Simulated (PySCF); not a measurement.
**2,3-Butanedione (C4H6O2): electronic excitations at several levels of theory**

Aim: compute the electronic excitations of 2,3-Butanedione (C4H6O2) (`CC(=O)C(C)=O`) at several levels, and see how far they spread and what each costs.

The runs use PySCF 2.14.0, with density-fitted response routines of our own; the level of theory stands in each step. All values are computed, except where a source is named. Atoms are numbered from 0 throughout.

**The experiment to reproduce.**

NIST CCCBDB Release 22 (SRD 101), experimental polarizabilities reports, for the gas: polarisability 8.201 Å³.

The runs below are set against these values where they give the same quantity.

**1. The molecule as given**

12 atoms, charge 0, multiplicity 1; geometry from: MMFF94s. The atoms were then displaced at random by about 0.03 Å, so the start is not that level's minimum.

Bonds of the start (Å): C0–C1 1.59, C1–O2 1.25, C1–C3 1.42, C3–C4 1.60, C3–O5 1.22, C0–H6 1.11, C0–H7 1.14, C0–H8 1.00, C4–H9 1.10, C4–H10 1.04, C4–H11 1.09.

**2. Relaxing the molecule at PBE0-D3(BJ)/def2-SVP**

What the job is given:

```
{"job": {"xc": "PBE0", "basis": "def2-SVP", "d3": "d3bj", "grid": 1, "shake": 0.03, "kind": "geom"}, "charge": 0, "multiplicity": 1}
C      1.990170    -0.157720     0.352240
C      0.615650     0.242680    -0.341350
O      0.489320     0.899110    -1.395280
C     -0.532990    -0.249480     0.324300
C     -1.937390     0.061000    -0.371360
O     -0.561650    -0.891590     1.362180
H      1.975780     0.342050     1.345320
H      2.804620     0.357310    -0.250310
H      2.046910    -1.149710     0.443200
H     -2.060490     1.158620    -0.355080
H     -1.973630    -0.356800    -1.318120
H     -2.740830    -0.338220     0.255250
```

Launch:

```bash
OMP_NUM_THREADS=1 python probes_run.py task.json out
```

The driver reads the jobs from task.json and runs them one after another.

Output:

```text
step   0  E = -305.87401140  max force = 0.132246
step   1  E = -305.90628952  max force = 0.029129
step   2  E = -305.90875352  max force = 0.013113
step   3  E = -305.90987550  max force = 0.006637
step   4  E = -305.91040721  max force = 0.001354
step   5  E = -305.91042471  max force = 0.001051
step   6  E = -305.91042996  max force = 0.000775
step   7  E = -305.91043826  max force = 0.000840
step   8  E = -305.91043974  max force = 0.000893
step   9  E = -305.91043686  max force = 0.000647
step  10  E = -305.91043464  max force = 0.000320
step  11  E = -305.91043351  max force = 0.000696
step  12  E = -305.91043506  max force = 0.000449
step  13  E = -305.91043655  max force = 0.000148
optimisation converged
```

It took 46 s on 1 thread of Arm Neoverse V2, shared host; peak memory 0.46 GiB.

Step by step:

```csv
step,energy from step 0 (eV),largest force component (eV/Å)
0,0.0000,6.8004
1,-0.8783,1.4979
2,-0.9454,0.6743
3,-0.9759,0.3413
4,-0.9904,0.0696
5,-0.9909,0.0540
6,-0.9910,0.0399
7,-0.9912,0.0432
8,-0.9913,0.0459
9,-0.9912,0.0333
10,-0.9911,0.0165
11,-0.9911,0.0358
12,-0.9911,0.0231
13,-0.9912,0.0076
```

Close pairs (by a distance rule), those that changed most:

```csv
bond,before (Å),after (Å),change (Å)
C1–C3,1.416,1.544,+0.128
C0–H8,0.998,1.101,+0.103
C3–C4,1.598,1.497,-0.101
C0–C1,1.591,1.497,-0.094
C4–H10,1.035,1.100,+0.065
C1–O2,1.248,1.207,-0.041
C0–H7,1.137,1.096,-0.040
C3–O5,1.221,1.207,-0.014
```

The end geometry stands in the next job.

```csv
at the end point,value
point group (found at 0.08 Å tolerance),Ci
"rotational constants (GHz, main isotopes)","5.305, 3.411, 2.131"
dipole moment (D),0.04
```

**3. TDDFT and polarisability: HF/def2-SVPD**

What the job is given:

```
{"job": {"kind": "uv", "xc": "HF", "basis": "def2-SVPD", "ip": true}, "charge": 0, "multiplicity": 1}
C      1.906745    -0.110641     0.491952
C      0.684773     0.175539    -0.323763
O      0.695918     0.651178    -1.432842
C     -0.665672    -0.178757     0.336032
C     -1.886900     0.088979    -0.487025
O     -0.677791    -0.634065     1.453605
H      1.835634     0.389074     1.469587
H      2.801583     0.216847    -0.050185
H      1.963799    -1.188757     0.708435
H     -1.960133     1.167297    -0.698448
H     -1.803085    -0.405823    -1.465991
H     -2.779404    -0.253618     0.049635
```

Method: TDDFT HF/def2-SVPD, vertical, gas phase, core orbitals frozen in the response.

Output:

```text
final grid: 99480 points
cycle   1  E = -304.2316712380  dE =  1.186e+00  |g| = 9.979e-01  |ddm| = 4.252e+00
cycle   2  E = -304.3291948882  dE = -9.752e-02  |g| = 8.744e-01  |ddm| = 2.147e+00
cycle   3  E = -304.4690591719  dE = -1.399e-01  |g| = 7.660e-02  |ddm| = 1.243e+00
cycle   4  E = -304.4723337148  dE = -3.275e-03  |g| = 2.563e-02  |ddm| = 2.558e-01
cycle   5  E = -304.4727149594  dE = -3.812e-04  |g| = 1.143e-02  |ddm| = 8.396e-02
cycle   6  E = -304.4728102447  dE = -9.529e-05  |g| = 4.017e-03  |ddm| = 4.580e-02
cycle   7  E = -304.4728200047  dE = -9.760e-06  |g| = 9.285e-04  |ddm| = 1.325e-02
cycle   8  E = -304.4728205133  dE = -5.085e-07  |g| = 1.559e-04  |ddm| = 3.410e-03
cycle   9  E = -304.4728205272  dE = -1.394e-08  |g| = 4.875e-05  |ddm| = 6.161e-04
cycle  10  E = -304.4728205283  dE = -1.073e-09  |g| = 1.052e-05  |ddm| = 1.606e-04
cycle  11  E = -304.4728205283  dE = -5.639e-11  |g| = 3.700e-06  |ddm| = 4.092e-05
converged SCF energy = -304.4728205283

Static polarisability (au): isotropic 50.358, principal 38.797 53.428 58.850

Singlet excitations
state   eV       nm        f      main configurations
  1   3.6584    338.9   0.00023   H->L 0.88
  2   5.3884    230.1   0.00000   H-1->L 0.65, H->L+9 0.14, H->L+12 0.09
  3   8.5804    144.5   0.42204   H-2->L 0.82
  4   8.8674    139.8   0.00000   H->L+1 0.83
  5   8.9386    138.7   0.00045   H-4->L 0.33, H-7->L 0.26, H-10->L 0.19
  6   9.0928    136.4   0.00002   H-3->L 0.80
  7   9.4445    131.3   0.00009   H->L+9 0.28, H-1->L 0.18, H-9->L 0.12
  8   9.4685    130.9   0.00031   H-7->L 0.51, H-4->L 0.20
  9  10.0045    123.9   0.07152   H->L+3 0.72, H-1->L+1 0.14
 10  10.2636    120.8   0.09660   H->L+2 0.89

Triplet excitations (Tamm-Dancoff, eV): 3.0692 4.7277 4.7819 5.3024
Vertical ionisation energy (delta-SCF) = 9.6882 eV
```

Run time: 9.3 s. Hardware: 1 thread of Arm Neoverse V2, shared host; peak memory 0.71 GiB.

The orbitals next to the gap, with their largest atomic shares:

```csv
orbital,eV,atoms
HOMO−3,-14.26,"O5 17 %, O2 16 %, C4 14 %"
HOMO−2,-14.03,"O2 30 %, O5 30 %, C1 12 %"
HOMO−1,-13.94,"O5 34 %, O2 34 %, C3 8 %"
HOMO,-11.29,"O2 27 %, O5 27 %, C1 13 %"
LUMO,1.68,"C3 22 %, C1 22 %, O5 21 %"
LUMO+1,2.44,"C0 16 %, C4 16 %, C1 15 %"
LUMO+2,3.01,"C4 17 %, C0 17 %, O2 9 %"
```

With each of the 10 states as a Gaussian band of 0.4 eV half-width at 1/e, the curve within the window shown has maxima at 144 nm (ε 17,000), 122 nm (ε 6,100) L/(mol cm). Beyond the last state computed it falls off for lack of states. The curve at chosen wavelengths:

(nm, ε (L/mol/cm)): (117, 2639), (129, 1223), (140, 11498), (152, 5004), (163, 37), (175, 0), (186, 0), (198, 0), (209, 0), (221, 0), (232, 0), (244, 0), (255, 0), (267, 0), (278, 0), (290, 1), (301, 3), (313, 5), (324, 8), (336, 9), (347, 9), (359, 7), (370, 5), (382, 3), (393, 2), (405, 1)

Ground-state properties from the same run:

```csv
property,computed,measured
dipole moment (D),0.05,–
polarisability (Å³),7.46,8.20
HOMO–LUMO gap (eV),12.97,–
−ε(HOMO) (eV),11.29,–
```

Measured: gas; NIST CCCBDB Release 22 (SRD 101), experimental polarizabilities.

**4. Excited states and response: LDA/def2-SVPD**

The job, as its differences from that of step 3:

```diff
@@ -1,2 +1,2 @@
-{"job": {"kind": "uv", "xc": "HF", "basis": "def2-SVPD", "ip": true}, "charge": 0, "multiplicity": 1}
+{"job": {"kind": "uv", "xc": "LDA", "basis": "def2-SVPD", "ip": true}, "charge": 0, "multiplicity": 1}
 C      1.906745    -0.110641     0.491952
```

Level: TDDFT LDA/def2-SVPD, vertical, gas phase, core orbitals frozen in the response.

Output:

```text
coarse grid: 10240 points
cycle   1  E = -303.4400877408  dE =  7.117e-01  |g| = 1.085e+00  |ddm| = 5.111e+00
cycle   2  E = -301.9015006590  dE =  1.539e+00  |g| = 2.935e+00  |ddm| = 5.685e+00
cycle   3  E = -303.6542629649  dE = -1.753e+00  |g| = 3.318e-01  |ddm| = 4.601e+00
cycle   4  E = -303.6785611726  dE = -2.430e-02  |g| = 1.354e-01  |ddm| = 5.665e-01
cycle   5  E = -303.6827144348  dE = -4.153e-03  |g| = 2.423e-02  |ddm| = 1.551e-01
cycle   6  E = -303.6828516934  dE = -1.373e-04  |g| = 6.561e-03  |ddm| = 4.543e-02
cycle   7  E = -303.6828627516  dE = -1.106e-05  |g| = 9.543e-04  |ddm| = 1.339e-02
cycle   8  E = -303.6828626521  dE =  9.945e-08  |g| = 1.196e-03  |ddm| = 2.260e-03
final grid: 99480 points
cycle   9  E = -303.7624192799  dE = -3.747e-05  |g| = 5.104e-03  |ddm| = 1.168e-01
cycle  10  E = -303.7623831383  dE =  3.614e-05  |g| = 1.416e-02  |ddm| = 1.943e-02
cycle  11  E = -303.7624239071  dE = -4.077e-05  |g| = 2.226e-03  |ddm| = 1.489e-02
cycle  12  E = -303.7624250055  dE = -1.098e-06  |g| = 1.922e-04  |ddm| = 2.702e-03
cycle  13  E = -303.7624250032  dE =  2.355e-09  |g| = 2.469e-04  |ddm| = 5.119e-04
cycle  14  E = -303.7624250147  dE = -1.156e-08  |g| = 4.060e-05  |ddm| = 2.525e-04
cycle  15  E = -303.7624250151  dE = -3.976e-10  |g| = 1.064e-05  |ddm| = 7.899e-05
converged SCF energy = -303.7624250151

Static polarisability (au): isotropic 57.290, principal 42.240 61.812 67.819

Singlet excitations
state   eV       nm        f      main configurations
  1   2.2542    550.0   0.00008   H->L 1.00
  2   4.0003    309.9   0.00001   H-1->L 0.99
  3   5.2314    237.0   0.00000   H->L+1 0.99
  4   5.7351    216.2   0.00000   H->L+2 1.00
  5   5.8076    213.5   0.00009   H-4->L 0.93
  6   6.1822    200.6   0.00000   H-2->L 0.93
  7   6.3946    193.9   0.03100   H->L+3 0.87, H-3->L 0.11
  8   6.6101    187.6   0.10074   H-3->L 0.56, H-7->L 0.19, H->L+3 0.12
  9   6.6396    186.7   0.00241   H-5->L 0.98
 10   6.9747    177.8   0.00132   H-6->L 0.67, H-1->L+1 0.32

Triplet excitations (Tamm-Dancoff, eV): 1.8076 3.5989 4.9752 5.2123
Vertical ionisation energy (delta-SCF) = 9.1577 eV
Vertical electron affinity (delta-SCF) = 0.6641 eV
```

Wall time 33 s (1 thread of Arm Neoverse V2, shared host); peak memory 0.5 GiB.

Key values: HOMO -5.83 eV, LUMO -3.82 eV; lowest singlet 2.25 eV.

**5. TDDFT and polarisability: PBE/def2-SVPD**

The job, as its differences from that of step 4:

```diff
@@ -1,2 +1,2 @@
-{"job": {"kind": "uv", "xc": "LDA", "basis": "def2-SVPD", "ip": true}, "charge": 0, "multiplicity": 1}
+{"job": {"kind": "uv", "xc": "PBE", "basis": "def2-SVPD", "ip": true}, "charge": 0, "multiplicity": 1}
 C      1.906745    -0.110641     0.491952
```

Level: TDDFT PBE/def2-SVPD, vertical, gas phase, core orbitals frozen in the response.

Output:

```text
coarse grid: 10240 points
cycle   1  E = -305.5931600492  dE =  7.268e-01  |g| = 1.090e+00  |ddm| = 5.028e+00
cycle   2  E = -304.0483908650  dE =  1.545e+00  |g| = 2.938e+00  |ddm| = 5.753e+00
cycle   3  E = -305.8103169198  dE = -1.762e+00  |g| = 3.120e-01  |ddm| = 4.733e+00
cycle   4  E = -305.8316455788  dE = -2.133e-02  |g| = 1.355e-01  |ddm| = 5.662e-01
cycle   5  E = -305.8359188584  dE = -4.273e-03  |g| = 2.157e-02  |ddm| = 1.576e-01
cycle   6  E = -305.8360248336  dE = -1.060e-04  |g| = 6.668e-03  |ddm| = 4.025e-02
cycle   7  E = -305.8360361769  dE = -1.134e-05  |g| = 9.666e-04  |ddm| = 1.304e-02
cycle   8  E = -305.8360361032  dE =  7.369e-08  |g| = 1.158e-03  |ddm| = 2.246e-03
final grid: 99480 points
cycle   9  E = -305.9121813568  dE =  4.117e-05  |g| = 2.318e-02  |ddm| = 1.359e-01
cycle  10  E = -305.9113880644  dE =  7.933e-04  |g| = 6.712e-02  |ddm| = 8.321e-02
cycle  11  E = -305.9122837867  dE = -8.957e-04  |g| = 5.018e-03  |ddm| = 6.429e-02
cycle  12  E = -305.9122895031  dE = -5.716e-06  |g| = 6.721e-04  |ddm| = 6.539e-03
cycle  13  E = -305.9122895486  dE = -4.547e-08  |g| = 5.322e-04  |ddm| = 1.171e-03
cycle  14  E = -305.9122896065  dE = -5.792e-08  |g| = 7.247e-05  |ddm| = 6.132e-04
cycle  15  E = -305.9122896079  dE = -1.361e-09  |g| = 1.417e-05  |ddm| = 1.381e-04
cycle  16  E = -305.9122896079  dE = -4.923e-11  |g| = 2.776e-06  |ddm| = 2.323e-05
converged SCF energy = -305.9122896079

Static polarisability (au): isotropic 56.797, principal 41.713 61.703 66.976

Singlet excitations
state   eV       nm        f      main configurations
  1   2.3098    536.8   0.00009   H->L 1.00
  2   4.0499    306.1   0.00000   H-1->L 0.99
  3   5.2855    234.6   0.00000   H->L+1 0.99
  4   5.6304    220.2   0.00000   H->L+2 1.00
  5   5.9842    207.2   0.00008   H-4->L 0.99
  6   6.2475    198.5   0.03303   H->L+3 0.96
  7   6.3128    196.4   0.00000   H-2->L 0.68, H-3->L 0.25
  8   6.7098    184.8   0.10165   H-3->L 0.51, H-7->L 0.19, H-2->L 0.19
  9   6.8126    182.0   0.00025   H-5->L 0.99
 10   7.0327    176.3   0.00215   H-6->L 0.60, H-1->L+1 0.36

Triplet excitations (Tamm-Dancoff, eV): 1.7914 3.5760 4.9884 5.0614
Vertical ionisation energy (delta-SCF) = 8.9486 eV
Vertical electron affinity (delta-SCF) = 0.4825 eV
```

Wall time 49 s (1 thread of Arm Neoverse V2, shared host); peak memory 0.52 GiB.

Key values: HOMO -5.67 eV, LUMO -3.57 eV; lowest singlet 2.31 eV.

[end of part 1 of 2]
